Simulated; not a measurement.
System: cubic ReO₃. Method: BLYP (plane waves, PAW).

Numerical settings: plane-wave cutoff 520 eV, 14×14×14 k mesh, Fermi–Dirac smearing 0.05 eV, no spin polarisation, scalar-relativistic PAW data made under PBE.

Energies at three volumes about the minimum:

| V (Å³/atom) | E − E_lowest (meV/atom) |
|---|---|
| 13.499 | 4.03 |
| 13.774 | 0.00 |
| 14.050 | 3.74 |

Question: Fit a parabola by hand: where is the minimum, what lattice constant follows, and what is the bulk modulus?

Answer: Slopes: (0.00 − 4.03)/(13.774 − 13.499) = -14.655 and (3.74 − 0.00)/(14.050 − 13.774) = 13.551 meV/Å³. Curvature E″ = 2 × (13.551 − (-14.655))/(14.050 − 13.499) = 102.381 meV/Å⁶. From the middle of the first interval, the slope vanishes at V0 = 13.6365 − (-14.655)/102.381 = 13.780 Å³/atom. B = V0 E″ = 13.780 × 102.381 meV/Å³ × 0.1602 GPa per meV/Å³ = 226 GPa. With 4 atoms in the cube, a = (4 × 13.780)^(1/3) = 3.806 Å. The full Birch–Murnaghan fit to all volumes gives V0 = 13.774 Å³/atom and B0 = 225 GPa.

Measured, for comparison: lattice constant a 3.750 Å (12 K, zero-point motion not removed; as tabulated in Božin et al. (2012), arXiv:1206.7116).
